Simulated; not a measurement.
# AlH₃ (singlet): the correlation ladder, aug-cc-pVDZ, part 2 of 2

Gaussian basis; aug-cc-pVDZ, core rule «outside noble gas», up to 5 orbitals frozen. The steps go on from the part before.

**12. CASSCF and NEVPT2, 6 electrons in 7 orbitals**

Contents of in.yaml:

```yaml
crystal:
  periodic: [false, false, false]
  atoms:
    - {symbol: Al, position_ang: [0.000000, 0.074413, -0.095633]}
    - {symbol: H, position_ang: [0.000000, -1.372409, -0.753982]}
    - {symbol: H, position_ang: [0.420650, -0.309773, 1.656991]}
    - {symbol: H, position_ang: [-0.420650, -0.309773, 1.656991]}
basis:
  gaussian: {orbitals: aug-cc-pVDZ}
correlation: {method: sc_nevpt2, electrons: outside_noble_gas, active_space: {window: {electrons: 6, orbitals: 7}, shells: [{species: Al, l: s, shell: 3}, {species: Al, l: p, shell: 3}, {species: H, l: s, shell: 1}]}}
```

Started as:

```
$ dft run in.yaml --threads 1 --pin off --events-out ev --progress --plain --max-ram 3968MiB --backend cpu
```

The log of the run:

```text
Functional definition: HF
  name "HF"
  cite "Fock, Z. Phys. 61, 126 (1930) doi:10.1007/BF01340294"
  parent pbe
  exchange = exact_x
  correlation = 0
911 factors; integrals over basis functions are off by at most 2.6e-7 eV
mean field evaluation 1: about -6626.1349 eV, gradient 9.7e0 eV
mean field evaluation 2: about -6626.1343 eV, gradient 9.7e0 eV
mean field evaluation 4: about -6626.7526 eV, gradient 6.1e-1 eV
mean field evaluation 8: about -6626.7587 eV, gradient 9.0e-4 eV
mean field -6626.75869716 eV, -243.5288903424 hartree, gradient 9.4e-7 eV, S^2 0.000000; 0 other end points of the search recorded, 0 dependent functions left out; unrestricted orbitals would lower it
reference -6626.75869716 eV, -243.5288903424 hartree; 8, 8 occupied and 46, 46 virtual orbitals, 911 factors
state -6628.55189581 eV, -243.5947891771 hartree
state -6628.55189581 eV, -243.5947891771 hartree; corrected -6629.52500920 eV, -243.6305504348 hartree
Total energy: -6629.52500920 eV, -243.6305504348 hartree
Checks for a lower state left out: starts, orbital_swaps
```

Wall time 1.3 s (1 thread of AMD EPYC 7R13, shared host).

From the report: 625 determinants; active occupations 1.98, 1.97, 1.84, 0.12, 0.04, 0.03, 0.02.

**13. Full CI**

in.yaml: that of step 12 with these lines changed.

```diff
@@ -9,2 +9,2 @@
   gaussian: {orbitals: aug-cc-pVDZ}
-correlation: {method: sc_nevpt2, electrons: outside_noble_gas, active_space: {window: {electrons: 6, orbitals: 7}, shells: [{species: Al, l: s, shell: 3}, {species: Al, l: p, shell: 3}, {species: H, l: s, shell: 1}]}}
+correlation: {method: fci, electrons: outside_noble_gas}
```

Started as:

```
$ dft run in.yaml --threads 2 --pin off --events-out ev --progress --plain --max-ram 47616MiB --backend cuda --devices 0, --max-vram 37GiB
```

The log of the run:

```text
Functional definition: HF
  name "HF"
  cite "Fock, Z. Phys. 61, 126 (1930) doi:10.1007/BF01340294"
  parent pbe
  exchange = exact_x
  correlation = 0
911 factors; integrals over basis functions are off by at most 2.6e-7 eV
mean field evaluation 1: about -6626.1349 eV, gradient 9.7e0 eV
mean field evaluation 2: about -6626.1343 eV, gradient 9.7e0 eV
mean field evaluation 4: about -6626.7527 eV, gradient 6.1e-1 eV
mean field evaluation 8: about -6626.7587 eV, gradient 9.0e-4 eV
mean field -6626.75869716 eV, -243.5288903424 hartree, gradient 9.4e-7 eV, S^2 0.000000; 0 other end points of the search recorded, 0 dependent functions left out; unrestricted orbitals would lower it
mean field evaluation 16: about -6627.1104 eV, gradient 1.5e-1 eV
5 core orbitals not correlated: weight in the atoms' cores, before any rotation towards them, 1.000 or more for the frozen orbitals, at most 0.000 for the correlated occupied ones
reference -6626.75869716 eV, -243.5288903424 hartree; 3, 3 occupied and 46, 46 virtual orbitals, 911 factors
state -6630.09063563 eV, -243.6513368225 hartree
Total energy: -6630.09063563 eV, -243.6513368225 hartree
```

Wall time 26 s (1 × H100 (card shared with other runs) with 2 threads of AMD EPYC 7R13, shared host); peak host memory 0.89 GiB.

From the report: 169,723,240 determinants, symmetry A'.

**14. Natural occupations**

Natural occupations of the FCI state about the gap (report; correlated orbitals 1 to 10): 1.957, 1.947, 1.839, 0.107, 0.037, 0.025, 0.023, 0.014, 0.010, 0.008. The count of effectively unpaired electrons, Σ n²(2 − n)², is 0.16; a single determinant of this spin has 0.

**15. All levels against the top one**

The yardstick is full CI for this spin, exact in this basis with these frozen cores. Rows without a time come out of other runs: HF, MP2 and CCSD of CCSD(T), CCSDT of CCSDT(Q), CASSCF and MRCISD of the multireference runs. The times of RCCSD(T), UCCSD(T) include forces.

Differences are taken before rounding.

```csv
method,energy from the lowest RHF (meV),from FCI (meV),time
RHF,0.0,+3332.0,
UHF,-353.3,+2978.7,
RMP2,-2408.5,+923.5,
UMP2,-2389.3,+942.6,
CISD,-3068.0,+264.0,0.64 s
RCCSD,-3250.0,+82.0,
UCCSD,-3231.3,+100.6,
RCCSD(T),-3310.8,+21.2,1.2 s
UCCSD(T),-3294.2,+37.8,4.9 s
BCCD(T),-3310.5,+21.4,0.71 s
RCCSDT,-3328.7,+3.2,
UCCSDT,-3327.5,+4.4,
RCCSDT(Q),-3331.3,+0.6,4 s
UCCSDT(Q),-3331.3,+0.6,30 s
RCCSDTQ,-3331.9,0.0,7.5 s (GPU)
CASSCF valence,-1793.2,+1538.7,
NEVPT2 valence,-2766.3,+565.6,1.3 s
MRCISD valence,-3266.5,+65.4,
MRCISD+Q valence,-3321.0,+11.0,2 s
MRCISD+Q(relaxed) valence,-3346.1,-14.1,2.4 s
FCI,-3332.0,0,26 s (GPU)
```

Some runs used a GPU and others CPU threads alone; cost is compared among the CPU runs only.

Among the levels timed on like hardware, those that no quicker one beats, quickest first: CISD (0.64 s, +264.0 meV); BCCD(T) (0.71 s, +21.4 meV); RCCSD(T) (1.2 s, +21.2 meV); MRCISD+Q valence (2 s, +11.0 meV); RCCSDT(Q) (4 s, +0.6 meV).

**16. Results**

What follows sums up all 2 parts.

```
                          quantity                                                                                                                    value
          FCI below the RHF energy                                                                                                               -3.3320 eV
                     RMP2 from FCI                                                                                                               +923.5 meV
                     UMP2 from FCI                                                                                                               +942.6 meV
                    RCCSD from FCI                                                                                                                +82.0 meV
                 RCCSD(T) from FCI                                                                                                                +21.2 meV
                 UCCSD(T) from FCI                                                                                                                +37.8 meV
                RCCSDT(Q) from FCI                                                                                                                 +0.6 meV
                UCCSDT(Q) from FCI                                                                                                                 +0.6 meV
           NEVPT2 valence from FCI                                                                                                               +565.6 meV
         MRCISD+Q valence from FCI                                                                                                                +11.0 meV
MRCISD+Q(relaxed) valence from FCI                                                                                                                -14.1 meV
 levels within 1 kcal/mol (43 meV)  RCCSD(T), UCCSD(T), BCCD(T), RCCSDT, UCCSDT, RCCSDT(Q), UCCSDT(Q), RCCSDTQ, MRCISD+Q valence, MRCISD+Q(relaxed) valence
                     T1 diagnostic                                                                                                                    0.015
    effectively unpaired electrons                                                                                                                     0.16
```

RCCSD(T) lands +21.2 meV from the yardstick (0.6 % of the correlation energy). One determinant dominates. Of the multireference levels listed MRCISD+Q valence comes nearest in total energy (+11.0 meV), which doesn't show that its space is the better one. These misses are within one basis, not against nature.

For cost: RCCSDT(Q) gets within 0.6 meV in 4 s; the quickest level in the cost chart, CISD, takes 0.64 s and misses by 264.0 meV.
